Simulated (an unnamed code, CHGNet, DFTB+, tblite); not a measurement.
**Ladder of methods for the LO phonon frequency at L of diamond-structure Si**

Reference value: 420 cm⁻¹ (measured, temperature not stated, not corrected to a static lattice; as tabulated in Yang et al. (2021), arXiv:2106.07201).

| level (code) | value (cm⁻¹) | cell (Å³/atom) |
|---|---|---|
| DFTB cp2k-nonscc (DFTB+) | 473 | 19.81 |
| GFN2-xTB (tblite) | [?] | 19.57 |
| CHGNet 0.3.0 (CHGNet) | [?] | 20.36 |
| LDA (unnamed code) | 412 | 19.70 |
| PBE (unnamed code) | 399 | 20.46 |
| r²SCAN (unnamed code) | 414 | 20.17 |

**Question.** Fill in the missing entries.

**Answer.** 
- GFN2-xTB (tblite), value (cm⁻¹): 447
- CHGNet 0.3.0 (CHGNet), value (cm⁻¹): 366

Differences against the reference: DFTB cp2k-nonscc +12.6 %, GFN2-xTB +6.4 %, CHGNet 0.3.0 -12.9 %, LDA -1.9 %, PBE -5.0 %, r²SCAN -1.4 %.

Nearest, and too close to rank with a margin of 3.0 % (twice that across the reference) picked here for doubts on the reference and the settings, and for temperature and zero-point motion: r²SCAN (-1.4 %), LDA (-1.9 %), GFN2-xTB (+6.4 %). Farthest off: DFTB cp2k-nonscc (+12.6 %), CHGNet 0.3.0 (-12.9 %). Within 10 %: GFN2-xTB, LDA, PBE, r²SCAN.

The measured value isn't corrected to a static lattice, so vibrations enter the comparison.  DFTB cp2k-nonscc: this tight-binding set is not self-consistent in the charges. GFN2-xTB: the method was fitted mainly to molecules. GFN2-xTB: the run uses a supercell at the zone centre in place of a k mesh. Each level is taken at its own relaxed cell. Cutoffs differ between the levels. The unnamed code's density-functional and Hartree–Fock values are scalar-relativistic unless marked +SOC, with PAW data made under PBE.

Machine-learned potentials (CHGNet 0.3.0) are trained on DFT data, which may include these solids.

Differences are worked out from the printed values.

The unnamed code is a program for electronic structure.
